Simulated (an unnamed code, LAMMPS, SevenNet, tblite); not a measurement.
C axis length of 2H MoS2: levels of theory against measurement

Reference value: 12.294 Å (measured, 300 K, no zero-point or thermal correction; as tabulated in arXiv:1605.07067).

```
level (code)               value (Å)  difference (%)
-------------------------  ---------  --------------
REBO MoS.rebomos (LAMMPS)     12.173           -0.98
IPEA1-xTB (tblite)            10.978           -10.7
SevenNet-0 (SevenNet)         14.267           +16.0
LDA (unnamed code)                  12.077           -1.77
PBE (unnamed code)                  14.797             +20
PBEsol (unnamed code)               12.578           +2.31
PBE-D3(BJ) (unnamed code)           12.090           -1.66
PBE-D4 (unnamed code)               12.162           -1.07
rVV10 (unnamed code)                12.422           +1.04
r²SCAN-D4 (unnamed code)            12.489           +1.59
r²SCAN+rVV10 (unnamed code)         12.438           +1.17
HSE06 (unnamed code)                14.337           +16.6
```

Leaving aside REBO MoS.rebomos, IPEA1-xTB, which can be fitted to such values or carry a doubt: The reference is not for a static lattice or low temperature, so close values are not ranked against it. Off by more than 1.75 % (a bound picked here): SevenNet-0 (+16.0 %), LDA (-1.77 %), PBE (+20 %), PBEsol (+2.31 %), HSE06 (+16.6 %). The very large misses of PBE and HSE06 come from the missing dispersion: these levels hardly bind the layers, so the gap between them opens up. SevenNet-0, trained on PBE and PBE+U data, shares this miss.

The measured value isn't corrected to a static lattice, so vibrations enter the comparison. A static lattice is as a rule a little smaller than the measured one.  IPEA1-xTB: this parameter set was refitted to ionisation energies, not structures. IPEA1-xTB: the run uses a supercell at the zone centre in place of a k mesh. LDA, PBE, PBEsol, HSE06: the cell comes from a level without a dispersion term, which matters for the spacing of layers, chains or molecules. Cutoffs and k meshes differ between the levels. The unnamed code's density-functional and Hartree–Fock values are scalar-relativistic unless marked +SOC, with PAW data made under PBE.

Empirical potentials (REBO MoS.rebomos) are fitted to chosen data, which need not cover the solid at hand: agreement can be built in, and what lay outside the fit can be far off. Machine-learned potentials (SevenNet-0) are trained on DFT data, which may include these solids.

Differences are worked out from the printed values.

The unnamed code is an electronic-structure program.
